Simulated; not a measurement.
# AlO (sextet): one geometry, many settings

Aim: run AlO (sextet) at one geometry under a spread of methods and options, and see what each costs and gives.

Method: the settings change from run to run; program: unnamed code, Gaussian basis.

23 further runs of the same task are left out: 8 for a known fault of the program, 4 that didn't finish, 11 set aside as unsound or not needed.

### Step 1. What is computed

The geometry is a PBE0/def2-TZVP stationary point (not a proven minimum) of the parent state, kept for this charge and spin.

2 atoms, charge 0, spin multiplicity 6.

Atoms are counted from 1 here; the program's logs count them from 0.

Bond lengths: Al1–O2 1.784 Å.

Coordinates:

```xyz
2
AlO
Al    0.00000    0.00000    0.00000
O     0.00000    0.00000    1.78410
```

### Step 2. NEVPT2(7,6)/6-31G

Input file in.yaml:

```yaml
crystal:
  periodic: [false, false, false]
  atoms:
    - {symbol: Al, position_ang: [0.000000, 0.000000, 0.000000]}
    - {symbol: O, position_ang: [0.000000, 0.000000, 1.784100]}
basis:
  gaussian: {orbitals: 6-31G, fitting: {mean_field: def2-universal-jkfit}}
magnetization: {spin_polarized: false, initial_magnetization: 5}
hamiltonian: {pseudopotentials: {relativity: none}}
correlation: {method: sc_nevpt2, electrons: outside_noble_gas, active_space: {window: {electrons: 7, orbitals: 6}, states: [{multiplicity: 6, weights: [0.5, 1, 0.5]}], root: 2}}
output: {forces: true}
```

Run with:

```bash
dft run in.yaml --threads 1 --pin off --events-out ev --progress --plain --max-ram 2393MiB
```

Log:

```text
Functional definition: HF
  name "HF"
  cite "Fock, Z. Phys. 61, 126 (1930) doi:10.1007/BF01340294"
  parent pbe
  exchange = exact_x
  correlation = 0
205 factors; integrals over basis functions are off by at most 3.0e-3 eV
mean field evaluation 1: about -8609.2900 eV, gradient 2.2e1 eV
mean field evaluation 2: about -8612.0052 eV, gradient 1.2e1 eV
mean field evaluation 4: about -8612.4423 eV, gradient 2.5e-1 eV
mean field evaluation 8: about -8612.4427 eV, gradient 1.2e-6 eV
mean field evaluation 16: about -8611.2166 eV, gradient 5.1e-2 eV
mean field -8612.44266071 eV, -316.5014300579 hartree, gradient 1.2e-6 eV, S^2 8.750000; 5 other end points of the search recorded, 0 dependent functions left out
reference -8612.44266071 eV, -316.5014300579 hartree; 13, 8 occupied and 9, 14 virtual orbitals, 205 factors
state -8612.37406214 eV, -316.4989091069 hartree
state -8611.19248640 eV, -316.4554869993 hartree
state -8611.15944863 eV, -316.4542728837 hartree
state -8612.37406214 eV, -316.4989091069 hartree; corrected -8613.76899986 eV, -316.5501721224 hartree
state -8611.19248640 eV, -316.4554869993 hartree; corrected -8612.54317509 eV, -316.5051238931 hartree
state -8611.15944863 eV, -316.4542728837 hartree; corrected -8612.52517175 eV, -316.5044622828 hartree
the calculation of the forces begins
Total energy: -8612.52517175 eV, -316.5044622828 hartree
Atom 0 at     0.000000     0.000000     0.000000 Å, force     0.000000    -0.000000    -7.049196 eV/Å
Atom 1 at     0.000000     0.000000     1.784100 Å, force    -0.000000     0.000000     7.049196 eV/Å
Dipole moment:    -0.000000     0.000000     0.540911 e Å
```

Run time: 0.98 s. Hardware: 1 thread of Intel Xeon at 2.50GHz, shared host.


### Step 3. CASSCF(9,8)/6-31G

Input file in.yaml:

```yaml
crystal:
  periodic: [false, false, false]
  atoms:
    - {symbol: Al, position_ang: [0.000000, 0.000000, 0.000000]}
    - {symbol: O, position_ang: [0.000000, 0.000000, 1.784100]}
basis:
  gaussian: {orbitals: 6-31G}
magnetization: {spin_polarized: false, initial_magnetization: 5}
correlation: {active_space: {window: {electrons: 9, orbitals: 8}}}
```

Same command.

Log:

```text
Functional definition: HF
  name "HF"
  cite "Fock, Z. Phys. 61, 126 (1930) doi:10.1007/BF01340294"
  parent pbe
  exchange = exact_x
  correlation = 0
213 factors; integrals over basis functions are off by at most 1.6e-4 eV
mean field evaluation 1: about -8609.1930 eV, gradient 2.2e1 eV
mean field evaluation 2: about -8609.2907 eV, gradient 2.2e1 eV
mean field evaluation 4: about -8612.3830 eV, gradient 2.1e0 eV
mean field evaluation 8: about -8612.4436 eV, gradient 6.5e-2 eV
mean field evaluation 16: about -8612.3417 eV, gradient 1.2e0 eV
mean field evaluation 32: about -8612.3414 eV, gradient 1.3e0 eV
mean field -8612.44362754 eV, -316.5014655882 hartree, gradient 2.1e-6 eV, S^2 8.750000; 7 other end points of the search recorded, 0 dependent functions left out
reference -8612.44362754 eV, -316.5014655882 hartree; 13, 8 occupied and 9, 14 virtual orbitals, 213 factors
state -8612.82271983 eV, -316.5153969730 hartree
Total energy: -8612.82271983 eV, -316.5153969730 hartree
```

Wall time 1.4 s (1 thread of Intel Xeon at 2.50GHz, shared host).

From the report: 224 determinants; active occupations 2.00, 1.99, 1.00, 1.00, 1.00, 1.00, 1.00, 0.01.

### Step 4. CCSD on ROHF/STO-3G

Input file in.yaml:

```yaml
crystal:
  periodic: [false, false, false]
  atoms:
    - {symbol: Al, position_ang: [0.000000, 0.000000, 0.000000]}
    - {symbol: O, position_ang: [0.000000, 0.000000, 1.784100]}
basis:
  gaussian: {orbitals: STO-3G}
magnetization: {spin_polarized: false, initial_magnetization: 5}
correlation: {method: ccsd, electrons: valence}
output: {forces: true}
```

Same command.

Log, shortened:

```text
Functional definition: HF
  name "HF"
  cite "Fock, Z. Phys. 61, 126 (1930) doi:10.1007/BF01340294"
  parent pbe
[...]
161 factors; integrals over basis functions are off by at most 2.3e-5 eV
[...]
mean field -8503.24445250 eV, -312.4884699232 hartree, gradient 1.9e-6 eV, S^2 8.750000; 5 other end points of the search recorded, 0 dependent functions left out
[...]
determinant -8503.24445250 eV, -312.4884699232 hartree, with singles and doubles -8503.40957658 eV, -312.4945381214 hartree
determinant -8501.98860103 eV, -312.4423182330 hartree, with singles and doubles -8502.06513685 eV, -312.4451308724 hartree
6 core orbitals not correlated: weight in the atoms' cores, before any rotation towards them, 1.000 or more for the frozen orbitals, at most 0.000 for the correlated occupied ones
reference -8503.24445250 eV, -312.4884699232 hartree; 7, 2 occupied and 1, 6 virtual orbitals, 161 factors
second order -0.09080282 eV of doubles, -0.02021430 eV of singles
cycle   1  -0.16508175 eV  change    4.2e-5 eV  update   3.2e-4
[...]
cycle   8  -0.16514719 eV  change    2.9e-7 eV  update   3.3e-7
[...]
Total energy: -8503.40959968 eV, -312.4945389703 hartree
Atom 0 at     0.000000     0.000000     0.000000 Å, force    -0.000000    -0.000000    -5.828750 eV/Å
Atom 1 at     0.000000     0.000000     1.784100 Å, force    -0.000000    -0.000000     5.828750 eV/Å
Dipole moment:     0.000000    -0.000000     0.430503 e Å
```

It took 0.99 s on 1 thread of Intel Xeon at 2.50GHz, shared host.

From the report: correlation -0.1651 eV; T1 0.006; largest double amplitude 0.03.

### Step 5. CCSD on UHF/def2-SVP

Input file in.yaml:

```yaml
crystal:
  periodic: [false, false, false]
  atoms:
    - {symbol: Al, position_ang: [0.000000, 0.000000, 0.000000]}
    - {symbol: O, position_ang: [0.000000, 0.000000, 1.784100]}
basis:
  gaussian: {orbitals: def2-SVP}
magnetization: {spin_polarized: true, initial_magnetization: 5}
correlation: {method: ccsd, electrons: outside_noble_gas}
output: {forces: true}
```

Launched as before.

Log, shortened:

```text
Functional definition: HF
  name "HF"
  cite "Fock, Z. Phys. 61, 126 (1930) doi:10.1007/BF01340294"
  parent pbe
[...]
286 factors; integrals over basis functions are off by at most 6.2e-4 eV
[...]
mean field -8609.53192855 eV, -316.3944626239 hartree, gradient 5.5e-6 eV, S^2 8.757723; 7 other end points of the search recorded, 0 dependent functions left out
determinant -8609.53192855 eV, -316.3944626239 hartree, with singles and doubles -8613.14680303 eV, -316.5273068106 hartree
determinant -8608.16782468 eV, -316.3443327313 hartree, with singles and doubles -8611.75917041 eV, -316.4763122526 hartree
determinant -8607.23153550 eV, -316.3099247387 hartree, with singles and doubles -8610.92394949 eV, -316.4456184497 hartree
6 core orbitals not correlated: weight in the atoms' cores, before any rotation towards them, 1.000 or more for the frozen orbitals, at most 0.000 for the correlated occupied ones
reference -8609.53192855 eV, -316.3944626239 hartree; 7, 2 occupied and 19, 24 virtual orbitals, 286 factors
second order -3.08034556 eV of doubles, -0.00000000 eV of singles
cycle   1  -3.61490842 eV  change   -3.4e-5 eV  update   6.7e-4
[...]
cycle   9  -3.61510828 eV  change    4.6e-7 eV  update   5.8e-7
[...]
Total energy: -8613.14703683 eV, -316.5273154029 hartree
Atom 0 at     0.000000     0.000000     0.000000 Å, force    -0.000000     0.000000    -5.922852 eV/Å
Atom 1 at     0.000000     0.000000     1.784100 Å, force    -0.000000    -0.000000     5.922852 eV/Å
Dipole moment:    -0.000000     0.000000     0.565464 e Å
```

Wall time 4.5 s (1 thread of Intel Xeon at 2.50GHz, shared host).

From the report: ⟨S²⟩ of the determinant 8.758 (pure sextet: 8.75); correlation -3.6151 eV; T1 0.008; largest double amplitude 0.05.

### Step 6. HF/6-31G

Input file in.yaml:

```yaml
crystal:
  periodic: [false, false, false]
  atoms:
    - {symbol: Al, position_ang: [0.000000, 0.000000, 0.000000]}
    - {symbol: O, position_ang: [0.000000, 0.000000, 1.784100]}
basis:
  gaussian: {orbitals: 6-31G}
magnetization: {spin_polarized: false, initial_magnetization: 5}
hamiltonian: {xc: hf}
accuracy: high
scf: {lower_state_search: off}
output: {forces: true, orbitals: {seedname: orbitals}}
```

Launched as before.

Log, shortened:

```text
Functional definition: HF
  name "HF"
  cite "Fock, Z. Phys. 61, 126 (1930) doi:10.1007/BF01340294"
  parent pbe
[...]
411 factors; integrals over basis functions are off by at most 3.9e-9 eV
[...]
mean field -8612.44394034 eV, -316.5014770835 hartree, gradient 2.0e-8 eV, S^2 8.750000; 0 other end points of the search recorded, 0 dependent functions left out
[...]
reference -8612.44394034 eV, -316.5014770835 hartree; 13, 8 occupied and 9, 14 virtual orbitals, 411 factors
Total energy: -8612.44394034 eV, -316.5014770835 hartree
Atom 0 at     0.000000     0.000000     0.000000 Å, force    -0.000000     0.000000    -6.914332 eV/Å
Atom 1 at     0.000000     0.000000     1.784100 Å, force     0.000000    -0.000000     6.914332 eV/Å
Dipole moment:     0.000000     0.000000     0.469921 e Å
Checks for a lower state left out: stability, starts, cluster_reference, orbital_swaps, neighbouring_geometries, increment
```

Run time: 0.82 s. Hardware: 1 thread of Intel Xeon at 2.50GHz, shared host.

### Step 7. NEVPT4(SD)(7,6)/6-31G

Input file in.yaml:

```yaml
crystal:
  periodic: [false, false, false]
  atoms:
    - {symbol: Al, position_ang: [0.000000, 0.000000, 0.000000]}
    - {symbol: O, position_ang: [0.000000, 0.000000, 1.784100]}
basis:
  gaussian: {orbitals: 6-31G}
magnetization: {spin_polarized: false, initial_magnetization: 5}
correlation: {method: fic_nevpt4_sd, electrons: outside_noble_gas, active_space: {window: {electrons: 7, orbitals: 6}}}
```

Launched as before.

Log, shortened:

```text
Functional definition: HF
  name "HF"
  cite "Fock, Z. Phys. 61, 126 (1930) doi:10.1007/BF01340294"
  parent pbe
[...]
213 factors; integrals over basis functions are off by at most 1.6e-4 eV
[...]
mean field -8612.44362754 eV, -316.5014655882 hartree, gradient 2.1e-6 eV, S^2 8.750000; 7 other end points of the search recorded, 0 dependent functions left out
reference -8612.44362754 eV, -316.5014655882 hartree; 13, 8 occupied and 9, 14 virtual orbitals, 213 factors
state -8612.44362754 eV, -316.5014655882 hartree
state -8612.44362754 eV, -316.5014655882 hartree; corrected -8614.20380820 eV, -316.5661510344 hartree
WARN: 1 active orbitals are nearly empty or full. The corrections depend on them more than the energy does, and are more stable in an active space without them
Total energy: -8614.20380820 eV, -316.5661510344 hartree
```

It took 2 s on 1 thread of Intel Xeon at 2.50GHz, shared host.

From the report: 2 determinants; active occupations 2.00, 1.00, 1.00, 1.00, 1.00, 1.00. The report marks this result as in doubt.

### Step 8. All runs side by side

Where basis and cores are those of an earlier FCI/6-31G run (-8614.2741 eV), and the state is the same kind, the miss against it is given. † marks a result that the program doubts.

| level | correlated | functions | energy (eV) | from FCI (meV) | time |
| --- | --- | --- | --- | --- | --- |
| NEVPT2(7,6)/6-31G (excited root 2 of an average) | outside noble gas | 22 | -8612.5252 |  | 0.98 s |
| CASSCF(9,8)/6-31G |  | 22 | -8612.8227 | 1451.4 | 1.4 s |
| CCSD on ROHF/STO-3G | valence | 14 | -8503.4096 |  | 0.99 s |
| CCSD on UHF/def2-SVP | outside noble gas | 32 | -8613.1470 |  | 4.5 s |
| HF/6-31G |  | 22 | -8612.4439 | 1830.2 | 0.82 s |
| NEVPT4(SD)(7,6)/6-31G † | outside noble gas | 22 | -8614.2038 | 70.3 | 2 s |

### Step 9. Summary of results

| quantity | value |
| --- | --- |
| runs | 6 |
| quickest | HF/6-31G, 0.82 s |
| slowest | CCSD on UHF/def2-SVP, 4.5 s |

In words: Total energies in different bases, with other cores or another treatment of relativity can't be set against each other. CCSD on UHF/def2-SVP took 5 times as long as HF/6-31G; the jobs differ in more than the method. Hartree-Fock, CASSCF and CASCI lack dynamic correlation by design.
